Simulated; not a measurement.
Data sheet: Sn (DFT)

Sn:
```yaml
crystal:
  lattice:
    - [0.00000, 3.27173, 3.27173]
    - [3.27173, 0.00000, 3.27173]
    - [3.27173, 3.27173, 0.00000]
  atoms:
    - { symbol: Sn, position: [0.50000, 0.50000, 0.50000] }
    - { symbol: Sn, position: [0.75000, 0.75000, 0.75000] }
```

Space group Fd-3m (No. 227), diamond; conventional cell a = b = c = 6.5435 Å, α = β = γ = 90.00°.

Method: DFT-r²SCAN+D4 with PAW potentials. The cell and atoms are relaxed at this level. Other levels are named where they apply.

**Cell and energy**

```yaml
volume_per_atom: 35.02 Å³
density: 5.63 g/cm³
```

**Electronic structure**

```yaml
electronic_character: no gap, with almost no states at the Fermi level (zero-gap or semimetallic)
Density of states at the Fermi level: 0.00 states/eV per atom (mean over ±0.08 eV)
```

**Mechanics**

```yaml
Bulk modulus (Birch–Murnaghan fit): 44.0 GPa
Pressure derivative B′: 4.9
Elastic constants (relaxed ions, GPa): C11 = 68.0, C12 = 32.3, C44 = 31.7
mechanical_stability: stable (all eigenvalues of C positive)
hill_bulk_and_shear_moduli: 44.2 and 25.2 GPa
Young's modulus: 63.5 GPa
Poisson's ratio: 0.26
debye_temperature_from_the_elastic_constants: 214 K
```

Measured values beside these (the calculation is for a static lattice, so differences also hold thermal and zero-point effects unless the basis says static lattice):

| quantity | measured | r²SCAN+D4 | basis and source |
|---|---|---|---|
| gap (eV) | 0.00 | 0.00 (no spin–orbit coupling) | temperature not stated; as given in arXiv:1807.05623 |
| a (Å) | 6.477 | 6.543 | static lattice; 0 K; static lattice: zero-point anharmonic expansion removed; as given in Daniel Mejia-Rodriguez, S. B. Trickey, Physical review. B. (2018), arXiv:1807.09216 |
| B₀ (GPa) | 42.8 | 44.0 | static lattice; 0 K; 0 K value with the zero-point phonon effect removed; as given in Daniel Mejia-Rodriguez, S. B. Trickey, Physical review. B. (2018), arXiv:1807.09216 |
| C11 (GPa) | 69.0 | 68.0 | 0 K or low temperature; as given in arXiv:2110.11888 |
| C12 (GPa) | 29.3 | 32.3 | 0 K or low temperature; as given in arXiv:2110.11888 |
| C44 (GPa) | 36.2 | 31.7 | 0 K or low temperature; as given in arXiv:2110.11888 |

This is a known low-temperature phase of the composition, computed here at zero pressure and temperature. The r²SCAN+D4 relaxation kept the symmetry of its start; its stability against distortions is not shown here. The pairwise dispersion correction was not fitted to metals. As this level gives no gap, shear constants depend on the k-mesh and smearing (Fermi–Dirac, 0.1 eV here). Scalar-relativistic: spin–orbit coupling is off unless named, which matters more the heavier the elements.

Potentials: the later of the program's two PAW sets.
